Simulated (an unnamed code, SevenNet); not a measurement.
Bulk modulus of rock-salt LiI: levels of theory against measurement

Reference value: 24 GPa (measured, 0 K, extrapolated to 0 K; as tabulated in Doll and Stoll (1998), arXiv:cond-mat/9801031).

| level (code) | value (GPa) | cell (Å³/atom) |
|---|---|---|
| SevenNet-0 | 18.9 | 27.33 |
| LDA (unnamed code) | ? | 24.45 |
| PBE (unnamed code) | ? | 27.27 |
| PBEsol (unnamed code) | 22.6 | 25.70 |
| PBEsol+SOC (unnamed code) | 22.4 | 25.75 |
| r²SCAN (unnamed code) | 20.8 | 27.25 |
| r²SCAN+SOC (unnamed code) | 20.7 | 27.29 |
| B3LYP (VWN-RPA form) (unnamed code) | ? | 28.62 |
| HSE06 (unnamed code) | 20.6 | 26.80 |
| PBE0 (unnamed code) | 21.0 | 26.76 |
| Hartree–Fock (unnamed code) | 16.0 | 30.94 |

Task: Some entries are withheld; supply them.

Result: 
- LDA (unnamed code), value (GPa): 25.7
- PBE (unnamed code), value (GPa): 19.8
- B3LYP (VWN-RPA form) (unnamed code), value (GPa): 18.1

Differences against the reference: SevenNet-0 -21 %, LDA +7.1 %, PBE -17.5 %, PBEsol -5.8 %, PBEsol+SOC -6.7 %, r²SCAN -13.3 %, r²SCAN+SOC -13.8 %, B3LYP (VWN-RPA form) -25 %, HSE06 -14.2 %, PBE0 -12.5 %, Hartree–Fock -33 %.

Once the reference is moved by up to 5.3 % (a margin picked here for doubts on the reference and the settings, and for temperature and zero-point motion) and values within 1.7 % count as equal, the nearest can be PBEsol (-5.8 %), PBEsol+SOC (-6.7 %) or LDA (+7.1 %). Of all the levels in the table, Hartree–Fock (-33 %) misses by most.

The measured value isn't corrected to a static lattice, so vibrations enter the comparison.  Hartree–Fock: the cell is over a tenth larger than PBE's in the same rock-salt structure, since the method leaves out electron correlation, dispersion included. Each level is taken at its own relaxed cell. Cutoffs and k meshes differ between the levels. The unnamed code's density-functional and Hartree–Fock values are scalar-relativistic unless marked +SOC, with PAW data made under PBE.

Machine-learned potentials (SevenNet-0) are trained on DFT data: a solid inside that data is no test of them.

Differences are worked out from the printed values.
